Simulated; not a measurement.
Corundum Cr2O3, treated with PBEsol (plane waves, PAW).

Settings: plane-wave cutoff 520 eV, 8×8×8 k mesh, spin-polarised with opposed moments, scalar-relativistic PAW data made under PBE.

Cell (relaxed at this level):

```cif
data_Cr12O18
_chemical_formula_sum 'Cr12 O18'
_space_group_name_H-M_alt 'R-3c :H'
_space_group_IT_number 167
_space_group_name_Hall '-R 3 2"c'
_cell_length_a 4.84178
_cell_length_b 4.84178
_cell_length_c 13.73108
_cell_angle_alpha 90.000
_cell_angle_beta 90.000
_cell_angle_gamma 120.000
loop_
_atom_site_label
_atom_site_type_symbol
_atom_site_symmetry_multiplicity
_atom_site_Wyckoff_symbol
_atom_site_fract_x
_atom_site_fract_y
_atom_site_fract_z
_atom_site_occupancy
Cr1 Cr 12 c 0.00000 0.00000 0.15632 1
O1 O 18 e 0.31534 0.31534 0.25000 1
```
(The calculation used a cell of 10 atoms; values per cell refer to that cell.)

### Question
Give the computed elastic constant C33, Voigt–Reuss–Hill shear modulus (Hill average), elastic constant C11, elastic constant C12, elastic constant C44, elastic constant C13 and elastic constant C66.

### Answer

elastic constant C33: 352 GPa
Voigt–Reuss–Hill shear modulus (Hill average): 97.0 GPa
elastic constant C11: 306 GPa
elastic constant C12: 140 GPa
elastic constant C44: 154 GPa
elastic constant C13: 192 GPa
elastic constant C66: 83.0 GPa

Measured, for comparison: elastic constant C33 362 GPa, elastic constant C11 374 GPa, elastic constant C12 148 GPa, elastic constant C44 159 GPa, elastic constant C13 175 GPa, elastic constant C66 113 GPa (temperature not stated, not corrected to a static lattice; as tabulated in Oses et al. (2018), arXiv:1811.08464); Voigt–Reuss–Hill shear modulus 123 GPa (temperature not stated, not corrected to a static lattice, Hill average of measured single-crystal constants; as tabulated in Oses et al. (2018), arXiv:1811.08464). Computed (rounded) less measured: elastic constant C33 -3 %, Voigt–Reuss–Hill shear modulus -21 %, elastic constant C11 -18 %, elastic constant C12 -5 %, elastic constant C44 -3 %, elastic constant C13 +10 %, elastic constant C66 -27 %. A static lattice is as a rule a little smaller and stiffer than an uncorrected measurement, which narrows the difference in the elastic constant C13 and would widen misses of the other sign.

Elastic constants are with the ions relaxed.

Computed values are for the static lattice.

The result took around 2.3 core-hours (rough).
